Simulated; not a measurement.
We consider rutile SnO2, described by PBE (PAW).

Numerical settings: plane-wave cutoff 520 eV, 8×8×10 k mesh (along the axes of the cell as run), Fermi–Dirac smearing 0.01 eV, scalar-relativistic PAW data made under PBE.

Shape and atoms are relaxed at each volume.

The direct gap at Γ against volume; x = 100 ln(V/12.578 Å³). One gap is withheld.

```csv
V (Å³/atom),x,gap (eV)
12.075,-4.08,?
12.326,-2.02,0.876
12.578,0.00,0.682
12.829,1.98,0.506
13.081,3.92,0.348
```

Question: Fit a straight line to the rows shown, give the volume deformation potential and predict the withheld gap.

Answer: Means of the 4 rows: x̄ = 0.970, ȳ = 0.6030 eV. Σ(x − x̄)(y − ȳ) = -1.7431 and Σ(x − x̄)² = 19.604, so the slope is -0.0889 eV per unit of x, and dE_g/d ln V = -8.9 eV. At x = -4.08: 0.6030 + (-0.0889) × (-4.08 − (0.970)) = 1.052 eV. The run gives 1.087 eV, 0.035 eV above the line, as the curve bends the same way over all rows.

Measured, for comparison: band gap 3.81 eV (zero-point renormalisation of 215 meV (computed, non-adiabatic AHC, without the lattice-expansion part) added back to the gap measured at 1.8 K; as tabulated in Miglio et al. (2020), arXiv:2011.12765).

Spin–orbit coupling is not included.

The program is a first-principles code.
